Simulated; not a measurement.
**Computed properties of Se**

Se:
```cif
data_Se3
_chemical_formula_sum 'Se3'
_space_group_name_H-M_alt 'P3121'
_space_group_IT_number 152
_space_group_name_Hall 'P 31 2"'
_cell_length_a 4.35898
_cell_length_b 4.35898
_cell_length_c 5.01541
_cell_angle_alpha 90.000
_cell_angle_beta 90.000
_cell_angle_gamma 120.000
loop_
_atom_site_label
_atom_site_type_symbol
_atom_site_symmetry_multiplicity
_atom_site_Wyckoff_symbol
_atom_site_fract_x
_atom_site_fract_y
_atom_site_fract_z
_atom_site_occupancy
Se1 Se 3 b 0.77540 0.77540 0.50000 1
```

Space group P3_121 (No. 152), trigonal Se type; conventional cell a = b = 4.359 Å, c = 5.015 Å, α = β = 90.00°, γ = 120.00°.

Method: r²SCAN+D4 (plane waves, PAW). Geometry: relaxed at this level of theory. Other levels are named where they apply.

**Cell and energy**

| Quantity | Result |
|---|---|
| Volume per atom | 27.51 Å³ |
| Density | 4.77 g/cm³ |

**Electronic structure**

| Item | Value |
|---|---|
| Band gap | 1.16 eV (indirect) |
| Valence-band maximum | on the L–H line, 27 % of the way from L |
| Conduction-band minimum | at H (2 equivalent valleys) |
| Smallest direct gap on the standard path | 1.34 eV |

Measured values beside these (the calculation is for a static lattice, so differences also hold thermal and zero-point effects unless the basis says static lattice):

| quantity | measured | r²SCAN+D4 | basis and source |
|---|---|---|---|
| gap (eV) | 1.95 | 1.16 (no spin–orbit coupling) | optical gap; temperature not stated; as given in Hadeel Moustafa, Jiban Kangsabanik, Fabian Bertoldo et al., Physical Review Materials (2024), arXiv:2306.05092 |

Symmetry was held in the r²SCAN+D4 relaxation. Scalar-relativistic: spin–orbit coupling is off unless named, which matters more the heavier the elements.

Potentials: the later of the program's two PAW sets.
